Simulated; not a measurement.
In LDA in a plane-wave PAW code, TiFe in the CsCl type structure (Pm-3m) relaxes to a = 2.885 Å. Against the elements it lies at -0.54 eV/atom, with no fitted shifts.

Electronic character: metallic (no gap).

An equation-of-state fit gives a bulk modulus of 225 GPa. The relaxed-ion elastic constants in GPa are C11 = 430, C12 = 124, C44 = 73.9. The elastic constants imply a Debye temperature near 541 K. The highest mode at Γ lies at 251 cm^-1.

Measured, for comparison: ΔH_f (eV/atom) -0.23 [room temperature; 298 K; as given in Amanda Wang, Ryan Kingsbury, Matthew McDermott et al., Scientific Reports (2021), doi:10.1038/s41598-021-94550-5] against -0.54. The calculation is for a static lattice.

The workflow started from a Materials Project entry (that database holds measured and hypothetical structures alike); the Crystallography Open Database files this formula in space group No. 221, but the cells were not matched. Its standing as an ambient phase is unchecked. The cell was relaxed with LDA under the symmetry of its start; of distortions, only those at the zone centre were tested. The run is not spin-polarised. As this level gives no gap, shear constants depend on the k-mesh and smearing (Fermi–Dirac, 0.1 eV here). As this level gives no gap, phonon frequencies hold no LO–TO term and depend on the k-mesh and smearing (Fermi–Dirac, 0.1 eV here). The references are the lowest solids computed at this level, not always the standard phases.

Potentials: the later of the program's two PAW sets.
